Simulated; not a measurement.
# Si2 (triplet): correlated methods under varied settings at distance Si1–Si2 = 4.201 Å

Aim: run Si2 (triplet) at one geometry under a spread of methods and options, and see what each costs and gives.

Program: an electronic-structure code, Gaussian basis. Level of theory: the settings change from run to run. These are calculated values, not measurements.

24 further runs of the same task are left out: 1 for a mislabelled method, 20 that didn't finish, 3 set aside as unsound or not needed.

## Step 1: What is computed

The geometry derives from a PBE0/def2-TZVP stationary point (not a proven minimum). One bond is set to the value named and the two fragments are kept rigid.

2 atoms, charge 0, spin multiplicity 3.

Atoms are counted from 1 here; the program's logs count them from 0.

No contacts short enough for the rule that draws bonds.

Geometry (Å):

```xyz
2
Si2
Si    0.00000    0.00000    0.00000
Si    0.00000    0.00000    4.20100
```

## Step 2: HF/STO-3G

in.yaml reads:

```yaml
crystal:
  periodic: [false, false, false]
  atoms:
    - {symbol: Si, position_ang: [0.000000, 0.000000, 0.000000]}
    - {symbol: Si, position_ang: [0.000000, 0.000000, 4.201000]}
basis:
  gaussian: {orbitals: STO-3G}
magnetization: {spin_polarized: false, initial_magnetization: 2}
hamiltonian: {xc: hf}
scf: {lower_state_search: full}
output: {orbitals: {seedname: orbitals}}
```

On the command line:

```
$ dft run in.yaml --threads 1 --pin off --events-out ev --progress --plain --max-ram 2393MiB
```

What it wrote:

```text
Functional definition: HF
  name "HF"
  cite "Fock, Z. Phys. 61, 126 (1930) doi:10.1007/BF01340294"
  parent pbe
  exchange = exact_x
  correlation = 0
180 factors; integrals over basis functions are off by at most 2.4e-5 eV
mean field evaluation 1: about -15527.5345 eV, gradient 1.7e0 eV
mean field evaluation 2: about -15527.5342 eV, gradient 1.6e0 eV
mean field evaluation 4: about -15527.5545 eV, gradient 1.7e-2 eV
mean field evaluation 8: about -15527.5545 eV, gradient 4.1e-4 eV
mean field evaluation 16: about -15531.1925 eV, gradient 2.9e-3 eV
mean field evaluation 32: about -15533.6089 eV, gradient 3.7e-1 eV
mean field evaluation 64: about -15533.6511 eV, gradient 4.8e-4 eV
mean field evaluation 96: about -15533.6750 eV, gradient 4.9e-2 eV
mean field evaluation 128: about -15533.6422 eV, gradient 3.7e-2 eV
mean field evaluation 160: about -15527.5548 eV, gradient 1.7e-2 eV
mean field evaluation 192: about -15525.4001 eV, gradient 6.2e0 eV
mean field -15533.69519530 eV, -570.8527693104 hartree, gradient 1.2e-6 eV, S^2 2.000000; 13 other end points of the search recorded, 0 dependent functions left out
reference -15533.69519530 eV, -570.8527693104 hartree; 15, 13 occupied and 3, 5 virtual orbitals, 180 factors
Total energy: -15533.69519530 eV, -570.8527693104 hartree
```

Run time: 0.39 s. Hardware: 1 thread of Arm Neoverse V1, shared host.

## Step 3: CCSD on ROHF/cc-pVDZ

in.yaml reads:

```yaml
crystal:
  periodic: [false, false, false]
  atoms:
    - {symbol: Si, position_ang: [0.000000, 0.000000, 0.000000]}
    - {symbol: Si, position_ang: [0.000000, 0.000000, 4.201000]}
basis:
  gaussian: {orbitals: cc-pVDZ}
magnetization: {spin_polarized: false, initial_magnetization: 2}
correlation: {method: ccsd, electrons: outside_noble_gas}
```

Launched as before.

What it wrote:

```text
Functional definition: HF
  name "HF"
  cite "Fock, Z. Phys. 61, 126 (1930) doi:10.1007/BF01340294"
  parent pbe
  exchange = exact_x
  correlation = 0
372 factors; integrals over basis functions are off by at most 2.1e-4 eV
mean field evaluation 1: about -15715.6758 eV, gradient 3.1e0 eV
mean field evaluation 2: about -15715.6973 eV, gradient 3.1e0 eV
mean field evaluation 4: about -15715.8142 eV, gradient 3.3e-1 eV
mean field evaluation 8: about -15715.8160 eV, gradient 3.4e-2 eV
mean field evaluation 16: about -15715.8160 eV, gradient 1.3e-4 eV
mean field evaluation 32: about -15715.8160 eV, gradient 6.8e-2 eV
mean field evaluation 64: about -15716.4412 eV, gradient 3.7e0 eV
mean field evaluation 96: about -15716.4205 eV, gradient 2.8e-1 eV
mean field evaluation 128: about -15716.7292 eV, gradient 8.1e-1 eV
mean field evaluation 160: about -15717.6792 eV, gradient 2.1e0 eV
mean field evaluation 192: about -15716.4848 eV, gradient 4.4e-1 eV
mean field evaluation 224: about -15718.3298 eV, gradient 1.4e0 eV
mean field evaluation 256: about -15718.2693 eV, gradient 1.8e0 eV
mean field evaluation 288: about -15718.4167 eV, gradient 1.3e-1 eV
mean field evaluation 320: about -15718.2895 eV, gradient 8.4e-5 eV
mean field evaluation 352: about -15716.6068 eV, gradient 1.8e-1 eV
mean field evaluation 384: about -15715.6917 eV, gradient 2.3e-1 eV
mean field evaluation 416: about -15718.2406 eV, gradient 3.7e-5 eV
mean field evaluation 448: about -15718.2790 eV, gradient 7.6e-1 eV
mean field evaluation 480: about -15718.2881 eV, gradient 2.7e-2 eV
mean field evaluation 512: about -15718.2412 eV, gradient 2.5e-2 eV
mean field evaluation 544: about -15718.1171 eV, gradient 1.8e0 eV
mean field evaluation 576: about -15718.0778 eV, gradient 8.1e-2 eV
mean field evaluation 608: about -15714.0200 eV, gradient 2.1e-1 eV
mean field evaluation 640: about -15716.0597 eV, gradient 3.8e0 eV
mean field evaluation 672: about -15717.8195 eV, gradient 2.9e-4 eV
mean field evaluation 704: about -15716.4851 eV, gradient 1.2e0 eV
mean field evaluation 736: about -15716.3921 eV, gradient 1.1e0 eV
mean field evaluation 768: about -15716.2452 eV, gradient 2.7e-1 eV
mean field evaluation 800: about -15715.9017 eV, gradient 2.2e-1 eV
mean field evaluation 832: about -15715.7357 eV, gradient 3.8e-2 eV
mean field evaluation 864: about -15715.5418 eV, gradient 9.8e-1 eV
mean field evaluation 896: about -15715.4717 eV, gradient 1.9e-3 eV
mean field evaluation 928: about -15717.8194 eV, gradient 3.7e-2 eV
mean field evaluation 960: about -15716.5102 eV, gradient 6.6e-2 eV
mean field evaluation 992: about -15716.0680 eV, gradient 4.0e-2 eV
mean field evaluation 1024: about -15715.4717 eV, gradient 9.8e-4 eV
mean field evaluation 1056: about -15715.5485 eV, gradient 4.6e-3 eV
mean field evaluation 1088: about -15714.9925 eV, gradient 1.3e0 eV
mean field evaluation 1120: about -15714.8826 eV, gradient 9.1e-1 eV
mean field evaluation 1152: about -15714.6724 eV, gradient 4.3e-3 eV
mean field evaluation 1184: about -15714.5522 eV, gradient 2.6e-1 eV
mean field evaluation 1216: about -15715.8227 eV, gradient 4.5e0 eV
mean field evaluation 1248: about -15716.4936 eV, gradient 1.2e0 eV
mean field evaluation 1280: about -15716.2390 eV, gradient 8.3e-1 eV
mean field evaluation 1312: about -15716.4212 eV, gradient 2.5e-1 eV
mean field evaluation 1344: about -15716.0680 eV, gradient 4.9e-2 eV
mean field evaluation 1376: about -15715.9022 eV, gradient 8.2e-3 eV
mean field evaluation 1408: about -15715.4717 eV, gradient 2.6e-4 eV
mean field evaluation 1440: about -15715.6756 eV, gradient 1.5e0 eV
mean field evaluation 1472: about -15715.2419 eV, gradient 4.5e-4 eV
mean field evaluation 1504: about -15717.8195 eV, gradient 7.6e-3 eV
mean field evaluation 1536: about -15716.2462 eV, gradient 2.2e-4 eV
mean field evaluation 1568: about -15716.3862 eV, gradient 1.4e0 eV
mean field evaluation 1600: about -15716.5103 eV, gradient 4.3e-4 eV
mean field evaluation 1632: about -15716.0366 eV, gradient 1.2e0 eV
mean field evaluation 1664: about -15715.5427 eV, gradient 8.6e-1 eV
mean field evaluation 1696: about -15715.4713 eV, gradient 1.7e-1 eV
mean field evaluation 1728: about -15715.6919 eV, gradient 1.3e-1 eV
mean field evaluation 1760: about -15715.7205 eV, gradient 3.4e0 eV
mean field evaluation 1792: about -15716.5887 eV, gradient 1.0e0 eV
mean field evaluation 1824: about -15716.2458 eV, gradient 1.6e-1 eV
mean field evaluation 1856: about -15716.4197 eV, gradient 4.3e-1 eV
mean field evaluation 1888: about -15716.4221 eV, gradient 3.3e-2 eV
mean field evaluation 1920: about -15716.0681 eV, gradient 2.9e-3 eV
mean field evaluation 1952: about -15715.7046 eV, gradient 1.5e0 eV
mean field evaluation 1984: about -15715.4717 eV, gradient 1.3e-2 eV
mean field evaluation 2016: about -15716.1136 eV, gradient 6.2e0 eV
mean field evaluation 2048: about -15717.8195 eV, gradient 2.2e-2 eV
mean field evaluation 2080: about -15716.3951 eV, gradient 3.7e-3 eV
mean field evaluation 2112: about -15716.6071 eV, gradient 1.4e-3 eV
mean field evaluation 2144: about -15716.0681 eV, gradient 3.0e-4 eV
mean field evaluation 2176: about -15715.6924 eV, gradient 3.6e-4 eV
mean field evaluation 2208: about -15715.8689 eV, gradient 1.8e0 eV
mean field evaluation 2240: about -15715.5112 eV, gradient 2.6e-1 eV
mean field evaluation 2272: about -15715.2419 eV, gradient 9.3e-4 eV
mean field evaluation 2304: about -15718.4198 eV, gradient 8.1e-4 eV
mean field evaluation 2336: about -15718.2343 eV, gradient 6.1e-1 eV
mean field evaluation 2368: about -15718.2894 eV, gradient 3.3e-2 eV
mean field evaluation 2400: about -15718.1445 eV, gradient 1.7e-3 eV
mean field evaluation 2432: about -15718.0779 eV, gradient 4.8e-2 eV
mean field evaluation 2464: about -15718.1445 eV, gradient 9.4e-4 eV
mean field evaluation 2496: about -15718.0604 eV, gradient 1.2e0 eV
mean field evaluation 2528: about -15714.1767 eV, gradient 1.2e-1 eV
mean field evaluation 2560: about -15714.6005 eV, gradient 4.0e0 eV
mean field evaluation 2592: about -15716.2735 eV, gradient 8.3e0 eV
mean field evaluation 2624: about -15715.9099 eV, gradient 2.0e-3 eV
mean field evaluation 2656: about -15716.2229 eV, gradient 2.3e-1 eV
mean field -15718.41977069 eV, -577.6412722451 hartree, gradient 2.9e-7 eV, S^2 2.000000; 41 other end points of the search recorded, 0 dependent functions left out
mean field evaluation 2688: about -15715.8632 eV, gradient 2.6e-1 eV
mean field evaluation 2720: about -15719.6991 eV, gradient 1.0e-1 eV
mean field evaluation 2752: about -15719.7198 eV, gradient 1.2e-1 eV
mean field evaluation 2784: about -15715.8652 eV, gradient 1.7e-4 eV
mean field evaluation 2816: about -15715.8035 eV, gradient 1.2e0 eV
mean field evaluation 2848: about -15719.7168 eV, gradient 3.3e-1 eV
mean field evaluation 2880: about -15719.7544 eV, gradient 9.2e-2 eV
mean field evaluation 2912: about -15715.6559 eV, gradient 3.1e0 eV
mean field evaluation 2944: about -15717.4034 eV, gradient 1.2e1 eV
mean field evaluation 2976: about -15719.7542 eV, gradient 7.6e-2 eV
mean field evaluation 3008: about -15719.6936 eV, gradient 1.5e0 eV
mean field evaluation 3040: about -15719.7181 eV, gradient 6.3e-3 eV
mean field evaluation 3072: about -15719.7178 eV, gradient 3.1e-1 eV
mean field evaluation 3104: about -15719.7178 eV, gradient 1.1e-1 eV
mean field evaluation 3136: about -15716.3287 eV, gradient 4.9e0 eV
mean field evaluation 3168: about -15716.7483 eV, gradient 2.9e-1 eV
mean field evaluation 3200: about -15718.0247 eV, gradient 6.8e-3 eV
mean field evaluation 3232: about -15719.7160 eV, gradient 2.7e-6 eV
mean field evaluation 3264: about -15716.6569 eV, gradient 4.0e-6 eV
mean field evaluation 3296: about -15718.2981 eV, gradient 5.0e-1 eV
determinant -15718.41977069 eV, -577.6412722451 hartree, with singles and doubles -15722.54563208 eV, -577.7928948548 hartree
determinant -15718.28947484 eV, -577.6364839611 hartree, with singles and doubles -15722.44702756 eV, -577.7892712055 hartree
determinant -15718.24060220 eV, -577.6346879247 hartree, with singles and doubles -15722.41189430 eV, -577.7879800819 hartree
determinant -15718.14452212 eV, -577.6311570471 hartree, with singles and doubles -15722.35012961 eV, -577.7857102716 hartree
determinant -15718.07800241 eV, -577.6287124925 hartree, with singles and doubles -15722.30935829 eV, -577.7842119531 hartree
determinant -15717.84336201 eV, -577.6200896169 hartree, with singles and doubles -15722.88576638 eV, -577.8053945595 hartree
determinant -15717.81951298 eV, -577.6192131811 hartree, with singles and doubles -15722.86178937 eV, -577.8045134210 hartree
determinant -15717.09949397 eV, -577.5927529707 hartree, with singles and doubles -15722.10381889 eV, -577.7766585195 hartree
determinant -15716.65692071 eV, -577.5764887034 hartree, with singles and doubles -15722.20879578 eV, -577.7805163489 hartree
determinant -15716.60714728 eV, -577.5746595637 hartree, with singles and doubles -15721.75834365 eV, -577.7639625388 hartree
determinant -15716.51028972 eV, -577.5711001140 hartree, with singles and doubles -15722.08632857 eV, -577.7760157621 hartree
determinant -15716.42215754 eV, -577.5678613160 hartree, with singles and doubles -15722.00376634 eV, -577.7729816563 hartree
determinant -15716.39514689 eV, -577.5668686931 hartree, with singles and doubles -15721.60267827 eV, -577.7582419413 hartree
determinant -15716.24624943 eV, -577.5613968122 hartree, with singles and doubles -15721.64554406 eV, -577.7598172303 hartree
determinant -15716.06806778 eV, -577.5548487573 hartree, with singles and doubles -15721.49997497 eV, -577.7544676647 hartree
determinant -15715.90989645 eV, -577.5490360683 hartree, with singles and doubles -15721.79597011 eV, -577.7653452853 hartree
determinant -15715.90217480 eV, -577.5487523028 hartree, with singles and doubles -15721.55577628 eV, -577.7565183251 hartree
determinant -15715.81604208 eV, -577.5455869838 hartree, with singles and doubles -15721.98989528 eV, -577.7724719041 hartree
determinant -15715.73570791 eV, -577.5426347575 hartree, with singles and doubles -15721.70842010 eV, -577.7621278821 hartree
determinant -15715.69236632 eV, -577.5410419834 hartree, with singles and doubles -15721.64590583 eV, -577.7598305250 hartree
determinant -15715.54852875 eV, -577.5357560502 hartree, with singles and doubles -15720.91137189 eV, -577.7328369003 hartree
determinant -15715.51169864 eV, -577.5344025685 hartree, with singles and doubles -15720.87549466 eV, -577.7315184366 hartree
determinant -15715.47168363 eV, -577.5329320443 hartree, with singles and doubles -15721.74686105 eV, -577.7635405610 hartree
determinant -15715.24194067 eV, -577.5244891461 hartree, with singles and doubles -15721.83724688 eV, -577.7668621790 hartree
determinant -15715.14899821 eV, -577.5210735735 hartree, with singles and doubles -15720.69258086 eV, -577.7247964785 hartree
determinant -15715.13831726 eV, -577.5206810561 hartree, with singles and doubles -15721.52598167 eV, -577.7554233934 hartree
determinant -15715.03343247 eV, -577.5168266111 hartree, with singles and doubles -15720.51611225 eV, -577.7183113767 hartree
determinant -15718.41977069 eV, -577.6412722451 hartree, with singles and doubles -15722.55896571 eV, -577.7933848567 hartree
determinant -15718.28947484 eV, -577.6364839611 hartree, with singles and doubles -15722.45973859 eV, -577.7897383271 hartree
determinant -15718.24060220 eV, -577.6346879247 hartree, with singles and doubles -15722.42097081 eV, -577.7883136375 hartree
determinant -15718.14452212 eV, -577.6311570471 hartree, with singles and doubles -15722.36422205 eV, -577.7862281591 hartree
determinant -15717.84336201 eV, -577.6200896169 hartree, with singles and doubles -15722.95596468 eV, -577.8079742997 hartree
determinant -15717.81951298 eV, -577.6192131811 hartree, with singles and doubles -15722.93371422 eV, -577.8071566102 hartree
determinant -15716.65692071 eV, -577.5764887034 hartree, with singles and doubles -15723.26242913 eV, -577.8192366605 hartree
unrestricted determinant -15719.75490260 eV, -577.6903374381 hartree, S^2 3.0402
10 core orbitals not correlated: weight in the atoms' cores, before any rotation towards them, 1.000 or more for the frozen orbitals, at most 0.000 for the correlated occupied ones
reference -15716.65692071 eV, -577.5764887034 hartree; 5, 3 occupied and 21, 23 virtual orbitals, 372 factors
second order -4.34694830 eV of doubles, -0.11697968 eV of singles
cycle   1  -6.60550847 eV  change   -5.3e-8 eV  update   2.6e-6
cycle   2  -6.60550519 eV  change    3.3e-6 eV  update   2.4e-6
WARN: the results are in doubt because among natural orbitals the method converges to other amplitudes
Total energy: -15723.26242590 eV, -577.8192365417 hartree
In doubt: among natural orbitals the method converges to other amplitudes
```

Wall time 14 s (1 thread of Arm Neoverse V1, shared host).

From the report: correlation -6.6055 eV; T1 0.338; largest double amplitude 0.74. Mind the lines of doubt at the end of the log.

## Step 4: CASSCF(6,5)/6-31++G**

in.yaml reads:

```yaml
crystal:
  periodic: [false, false, false]
  atoms:
    - {symbol: Si, position_ang: [0.000000, 0.000000, 0.000000]}
    - {symbol: Si, position_ang: [0.000000, 0.000000, 4.201000]}
basis:
  gaussian: {orbitals: "6-31++G**"}
magnetization: {spin_polarized: false, initial_magnetization: 2}
correlation: {active_space: {window: {electrons: 6, orbitals: 5}}}
output: {forces: true}
```

The command is unchanged.

What it wrote:

```text
Functional definition: HF
  name "HF"
  cite "Fock, Z. Phys. 61, 126 (1930) doi:10.1007/BF01340294"
  parent pbe
  exchange = exact_x
  correlation = 0
378 factors; integrals over basis functions are off by at most 3.9e-4 eV
mean field evaluation 1: about -15714.8434 eV, gradient 3.0e0 eV
mean field evaluation 2: about -15714.8558 eV, gradient 2.9e0 eV
mean field evaluation 4: about -15714.9973 eV, gradient 4.3e-1 eV
mean field evaluation 8: about -15715.0008 eV, gradient 1.8e-2 eV
mean field evaluation 16: about -15715.0008 eV, gradient 1.5e-4 eV
mean field evaluation 32: about -15714.9997 eV, gradient 2.5e-1 eV
mean field evaluation 64: about -15715.7429 eV, gradient 5.5e-3 eV
mean field evaluation 96: about -15715.7457 eV, gradient 5.1e-5 eV
mean field evaluation 128: about -15717.3506 eV, gradient 3.7e-1 eV
mean field evaluation 160: about -15717.4058 eV, gradient 4.0e-10 eV
mean field evaluation 192: about -15716.9241 eV, gradient 9.5e-4 eV
mean field evaluation 224: about -15716.9491 eV, gradient 2.2e-2 eV
mean field evaluation 256: about -15713.5223 eV, gradient 1.2e1 eV
mean field evaluation 288: about -15717.5137 eV, gradient 8.8e-2 eV
mean field evaluation 320: about -15717.2545 eV, gradient 3.8e-2 eV
mean field evaluation 352: about -15714.4118 eV, gradient 4.1e0 eV
mean field evaluation 384: about -15715.0837 eV, gradient 2.9e-1 eV
mean field evaluation 416: about -15715.5662 eV, gradient 3.4e-3 eV
mean field evaluation 448: about -15715.0007 eV, gradient 7.7e-2 eV
mean field -15717.51406676 eV, -577.6079882396 hartree, gradient 2.6e-6 eV, S^2 2.000000; 25 other end points of the search recorded, 0 dependent functions left out
reference -15717.51406676 eV, -577.6079882396 hartree; 15, 13 occupied and 31, 33 virtual orbitals, 378 factors
state -15718.94015684 eV, -577.6603960837 hartree
the calculation of the forces begins
Total energy: -15718.94015684 eV, -577.6603960837 hartree
Atom 0 at     0.000000     0.000000     0.000000 Å, force     0.000000    -0.000000     0.037708 eV/Å
Atom 1 at     0.000000     0.000000     4.201000 Å, force    -0.000000     0.000000    -0.037708 eV/Å
Dipole moment:    -0.000000     0.000000    -0.085377 e Å
```

Run time: 9.5 s. Hardware: 1 thread of Arm Neoverse V1, shared host.

From the report: 100 determinants; active occupations 2.00, 1.06, 1.00, 1.00, 0.94.

## Step 5: CASCI(4,5)/cc-pVDZ

in.yaml reads:

```yaml
crystal:
  periodic: [false, false, false]
  atoms:
    - {symbol: Si, position_ang: [0.000000, 0.000000, 0.000000]}
    - {symbol: Si, position_ang: [0.000000, 0.000000, 4.201000]}
basis:
  gaussian: {orbitals: cc-pVDZ}
magnetization: {spin_polarized: false, initial_magnetization: 2}
hamiltonian: {pseudopotentials: {relativity: none}}
correlation: {active_space: {window: {electrons: 4, orbitals: 5}, fixed_orbitals: true}}
```

The command is unchanged.

What it wrote:

```text
Functional definition: HF
  name "HF"
  cite "Fock, Z. Phys. 61, 126 (1930) doi:10.1007/BF01340294"
  parent pbe
  exchange = exact_x
  correlation = 0
372 factors; integrals over basis functions are off by at most 2.1e-4 eV
mean field evaluation 1: about -15715.6758 eV, gradient 3.1e0 eV
mean field evaluation 2: about -15715.6973 eV, gradient 3.1e0 eV
mean field evaluation 4: about -15715.8142 eV, gradient 3.3e-1 eV
mean field evaluation 8: about -15715.8160 eV, gradient 3.4e-2 eV
mean field evaluation 16: about -15715.8160 eV, gradient 1.3e-4 eV
mean field evaluation 32: about -15715.8160 eV, gradient 7.3e-3 eV
mean field evaluation 64: about -15716.5103 eV, gradient 2.3e-6 eV
mean field evaluation 96: about -15717.8430 eV, gradient 6.0e-2 eV
mean field evaluation 128: about -15718.2895 eV, gradient 2.5e-5 eV
mean field evaluation 160: about -15716.6221 eV, gradient 7.9e-1 eV
mean field evaluation 192: about -15717.6838 eV, gradient 1.2e0 eV
mean field evaluation 224: about -15718.3285 eV, gradient 1.4e0 eV
mean field evaluation 256: about -15718.2846 eV, gradient 1.5e-1 eV
mean field evaluation 288: about -15718.2889 eV, gradient 1.3e-1 eV
mean field evaluation 320: about -15715.7392 eV, gradient 3.8e0 eV
mean field evaluation 352: about -15716.2459 eV, gradient 1.9e-1 eV
mean field evaluation 384: about -15716.6071 eV, gradient 2.7e-3 eV
mean field evaluation 416: about -15715.8160 eV, gradient 2.5e-5 eV
mean field -15718.41977069 eV, -577.6412722451 hartree, gradient 2.9e-7 eV, S^2 2.000000; 24 other end points of the search recorded, 0 dependent functions left out
reference -15718.41977069 eV, -577.6412722451 hartree; 15, 13 occupied and 21, 23 virtual orbitals, 372 factors
state -15719.58982811 eV, -577.6842710622 hartree
Total energy: -15719.58982811 eV, -577.6842710622 hartree
```

Run time: 2.1 s. Hardware: 1 thread of Arm Neoverse V1, shared host.

From the report: 24 determinants; active occupations 1.06, 1.00, 1.00, 0.94, 0.00.

(Part 1 of 2 ends here.)
